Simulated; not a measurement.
# LiH2+ (singlet): the correlation ladder at scale of all distances = 0.864, cc-pVQZ

Aim: climb from Hartree-Fock through coupled cluster for LiH2+ (singlet) at one geometry and basis, and see what each rung misses.

Method: cc-pVQZ, core rule «outside noble gas», up to 1 orbitals frozen; program: unnamed code, Gaussian basis.

To be run: UHF; CCSD(T) on RHF; BCCD(T) on RHF; Full CI; Full CI in the symmetry of the determinant.

22 further runs of the same task are left out: 19 that didn't finish, 3 set aside as unsound or not needed. Runs told in other sessions of the task aren't counted.

## 1. What is computed

The geometry derives from a PBE0/def2-TZVP stationary point (not a proven minimum). All distances are scaled together.

3 atoms, charge 1, spin multiplicity 1.

Atoms are counted from 1 here; the program's logs count them from 0.

Bond lengths: Li1–H2 1.719 Å, Li1–H3 1.719 Å, H2–H3 0.652 Å. Angles: H2–Li1–H3 21.8°, Li1–H2–H3 79.1°, Li1–H3–H2 79.1°.

Coordinates:

```xyz
3
charge 1, multiplicity 1
Li    0.0000    0.0000   -0.3799
H     0.0000    0.3258    1.3082
H     0.0000   -0.3258    1.3082
```

In the tables R marks a restricted determinant and U an unrestricted one; energies count from the table's Hartree-Fock row.

## 2. UHF

File in.yaml:

```yaml
crystal:
  periodic: [false, false, false]
  atoms:
    - {symbol: Li, position_ang: [0.000000, 0.000000, -0.379928]}
    - {symbol: H, position_ang: [0.000000, 0.325829, 1.308154]}
    - {symbol: H, position_ang: [0.000000, -0.325829, 1.308154]}
basis:
  gaussian: {orbitals: cc-pVQZ}
total_charge: 1
magnetization: {spin_polarized: true, initial_magnetization: 0}
hamiltonian: {xc: hf}
output: {orbitals: {seedname: orbitals}}
```

On the command line:

```sh
> dft run in.yaml --threads 1 --pin off --events-out ev --progress --plain --max-ram 2393MiB
```

The program printed:

```text
Functional definition: HF
  name "HF"
  cite "Fock, Z. Phys. 61, 126 (1930) doi:10.1007/BF01340294"
  parent pbe
  exchange = exact_x
  correlation = 0
318 factors; their error is unknown
mean field evaluation 1: about -227.6064 eV, gradient 4.5e0 eV
mean field evaluation 2: about -227.7149 eV, gradient 8.2e-1 eV
mean field evaluation 4: about -227.7153 eV, gradient 1.0e-1 eV
mean field evaluation 8: about -227.6019 eV, gradient 4.5e0 eV
mean field -227.71536408 eV, -8.3683852789 hartree, gradient 4.0e-6 eV, S^2 0.000000; 0 other end points of the search recorded, 0 dependent functions left out
reference -227.71536408 eV, -8.3683852789 hartree; 2, 2 occupied and 113, 113 virtual orbitals, 318 factors
Total energy: -227.71536408 eV, -8.3683852789 hartree
```

Wall time 0.3 s (1 thread of Intel Xeon at 2.60GHz, shared host).

From the report: ⟨S²⟩ of the determinant 0.000 (pure singlet: 0.00).

The unrestricted search falls back on the restricted solution.

## 3. CCSD(T) on RHF

Edit in.yaml of step 2 so:

```diff
@@ -9,4 +9,3 @@
 total_charge: 1
-magnetization: {spin_polarized: true, initial_magnetization: 0}
-hamiltonian: {xc: hf}
-output: {orbitals: {seedname: orbitals}}
+magnetization: {spin_polarized: false}
+correlation: {method: ccsd_t, electrons: outside_noble_gas}
```

Same command.

The program printed:

```text
Functional definition: HF
  name "HF"
  cite "Fock, Z. Phys. 61, 126 (1930) doi:10.1007/BF01340294"
  parent pbe
  exchange = exact_x
  correlation = 0
636 factors; integrals over basis functions are off by at most 9.8e-4 eV
mean field evaluation 1: about -227.6017 eV, gradient 6.4e0 eV
mean field evaluation 2: about -227.6017 eV, gradient 6.4e0 eV
mean field evaluation 4: about -227.7153 eV, gradient 1.1e-1 eV
mean field evaluation 8: about -227.7154 eV, gradient 4.8e-7 eV
mean field -227.71536148 eV, -8.3683851834 hartree, gradient 4.8e-7 eV, S^2 0.000000; 0 other end points of the search recorded, 0 dependent functions left out
1 core orbitals not correlated: weight in the atoms' cores, before any rotation towards them, 1.000 or more for the frozen orbitals, at most 0.000 for the correlated occupied ones
reference -227.71536148 eV, -8.3683851834 hartree; 1, 1 occupied and 113, 113 virtual orbitals, 636 factors
second order -0.89800414 eV of doubles, -0.00000000 eV of singles
cycle   1  -1.02048690 eV  change   -1.2e-1 eV  update   2.2e-2
cycle   2  -1.07621434 eV  change   -5.6e-2 eV  update   7.2e-3
cycle   3  -1.07596786 eV  change    2.5e-4 eV  update   7.5e-4
cycle   4  -1.07614312 eV  change   -1.8e-4 eV  update   1.6e-4
cycle   5  -1.07614449 eV  change   -1.4e-6 eV  update   3.0e-5
cycle   6  -1.07613430 eV  change    1.0e-5 eV  update   6.7e-6
cycle   7  -1.07613381 eV  change    4.9e-7 eV  update   1.4e-6
perturbative correction 0.00000000 eV, 0.0000000000 hartree
Total energy: -228.79149529 eV, -8.4079323715 hartree
```

Run time: 1.7 s. Hardware: 1 thread of Intel Xeon at 2.60GHz, shared host; peak memory 0.4 GiB.

From the report: correlation -1.0761 eV; T1 0.004; largest double amplitude 0.02.

## 4. BCCD(T) on RHF

Edit in.yaml of step 3 so:

```diff
@@ -10,2 +10,2 @@
 magnetization: {spin_polarized: false}
-correlation: {method: ccsd_t, electrons: outside_noble_gas}
+correlation: {method: bccd_t, electrons: outside_noble_gas}
```

Launched as before.

The program printed:

```text
Functional definition: HF
  name "HF"
  cite "Fock, Z. Phys. 61, 126 (1930) doi:10.1007/BF01340294"
  parent pbe
  exchange = exact_x
  correlation = 0
636 factors; integrals over basis functions are off by at most 9.8e-4 eV
mean field evaluation 1: about -227.6017 eV, gradient 6.4e0 eV
mean field evaluation 2: about -227.6017 eV, gradient 6.4e0 eV
mean field evaluation 4: about -227.7153 eV, gradient 1.1e-1 eV
mean field evaluation 8: about -227.7154 eV, gradient 4.8e-7 eV
mean field -227.71536148 eV, -8.3683851834 hartree, gradient 4.8e-7 eV, S^2 0.000000; 0 other end points of the search recorded, 0 dependent functions left out
1 core orbitals not correlated: weight in the atoms' cores, before any rotation towards them, 1.000 or more for the frozen orbitals, at most 0.000 for the correlated occupied ones
reference -227.71536148 eV, -8.3683851834 hartree; 1, 1 occupied and 113, 113 virtual orbitals, 636 factors
second order -0.89800414 eV of doubles, -0.00000000 eV of singles
cycle   1  -1.02083538 eV  change   -1.2e-1 eV  update   2.2e-2
cycle   2  -1.07608735 eV  change   -5.5e-2 eV  update   7.2e-3
cycle   3  -1.07603010 eV  change    5.7e-5 eV  update   7.6e-4
cycle   4  -1.07615286 eV  change   -1.2e-4 eV  update   1.6e-4
cycle   5  -1.07614342 eV  change    9.4e-6 eV  update   3.0e-5
cycle   6  -1.07613416 eV  change    9.3e-6 eV  update   6.8e-6
cycle   7  -1.07613386 eV  change    2.9e-7 eV  update   1.3e-6
perturbative correction 0.00000000 eV, 0.0000000000 hartree
Total energy: -228.79149534 eV, -8.4079323734 hartree
```

Wall time 2.4 s (1 thread of Intel Xeon at 2.60GHz, shared host); peak memory 0.48 GiB.

From the report: correlation -1.0761 eV; largest double amplitude 0.02.

## 5. Full CI

Edit in.yaml of step 4 so:

```diff
@@ -9,3 +9,2 @@
 total_charge: 1
-magnetization: {spin_polarized: false}
-correlation: {method: bccd_t, electrons: outside_noble_gas}
+correlation: {method: fci, electrons: outside_noble_gas}
```

Launched as before.

The program printed:

```text
Functional definition: HF
  name "HF"
  cite "Fock, Z. Phys. 61, 126 (1930) doi:10.1007/BF01340294"
  parent pbe
  exchange = exact_x
  correlation = 0
1279 factors; integrals over basis functions are off by at most 2.4e-7 eV
mean field evaluation 1: about -227.6017 eV, gradient 6.4e0 eV
mean field evaluation 2: about -227.6017 eV, gradient 6.4e0 eV
mean field evaluation 4: about -227.7153 eV, gradient 1.1e-1 eV
mean field evaluation 8: about -227.7154 eV, gradient 5.7e-7 eV
mean field -227.71536170 eV, -8.3683851913 hartree, gradient 5.0e-7 eV, S^2 0.000000; 0 other end points of the search recorded, 0 dependent functions left out
1 core orbitals not correlated: weight in the atoms' cores, before any rotation towards them, 1.000 or more for the frozen orbitals, at most 0.000 for the correlated occupied ones
reference -227.71536170 eV, -8.3683851913 hartree; 1, 1 occupied and 113, 113 virtual orbitals, 1279 factors
Error: with vectors over 3588 determinants and the model space of their search the run needs 2.98 GiB of the host's memory, and 2.33 GiB are given
refused for memory
```

Run time: 3.9 s. Hardware: 1 thread of Intel Xeon at 2.60GHz, shared host; peak memory 0.66 GiB.

The run was refused for memory; it gives no energy for the table.

## 6. Full CI in the symmetry of the determinant

Edit in.yaml of step 5 so:

```diff
@@ -7,3 +7,3 @@
 basis:
-  gaussian: {orbitals: cc-pVQZ}
+  gaussian: {orbitals: cc-pVQZ, occupation: {up: {"A1": 2}, down: {"A1": 2}}}
 total_charge: 1
```

Launched as before.

The program printed:

```text
Functional definition: HF
  name "HF"
  cite "Fock, Z. Phys. 61, 126 (1930) doi:10.1007/BF01340294"
  parent pbe
  exchange = exact_x
  correlation = 0
1279 factors; integrals over basis functions are off by at most 2.4e-7 eV
mean field evaluation 1: about -227.6017 eV, gradient 6.4e0 eV
mean field evaluation 2: about -227.7154 eV, gradient 6.1e-2 eV
mean field evaluation 4: about -227.7154 eV, gradient 1.7e-5 eV
mean field -227.71536170 eV, -8.3683851913 hartree, gradient 1.3e-6 eV, S^2 0.000000; 0 other end points of the search recorded, 0 dependent functions left out
1 core orbitals not correlated: weight in the atoms' cores, before any rotation towards them, 1.000 or more for the frozen orbitals, at most 0.000 for the correlated occupied ones
reference -227.71536170 eV, -8.3683851913 hartree; 1, 1 occupied and 113, 113 virtual orbitals, 1279 factors
Error: with vectors over 3588 determinants and the model space of their search the run needs 2.98 GiB of the host's memory, and 2.33 GiB are given
refused for memory
```

Wall time 3.8 s (1 thread of Intel Xeon at 2.60GHz, shared host); peak memory 0.65 GiB.

The run was refused for memory; it gives no energy for the table.

## 7. The ladder

Rows without a time are mean-field rows or come out of runs for another level: lower rungs of the coupled-cluster runs, or the Hartree-Fock search.

```tsv
method	energy from the lowest RHF (kJ/mol)	from RCCSD(T) (kJ/mol)	time
RHF	0.0	+103.8	
RMP2	-86.6	+17.2	
RCCSD	-103.8	0.0	
RCCSD(T)	-103.8	0	1.7 s
BCCD(T)	-103.8	0.0	2.4 s
```

## 8. What came out

| quantity | value |
| --- | --- |
| RCCSD(T) from the RHF energy | -1.0761 eV |
| RMP2 from RCCSD(T) | +17.2 kJ/mol |
| RCCSD from RCCSD(T) | 0.0 kJ/mol |
| T1 diagnostic | 0.004 |

**Reading.** With two correlated electrons CCSD is exact in the basis. RMP2 recovers 83 % of the correlation energy that RCCSD(T) gives.
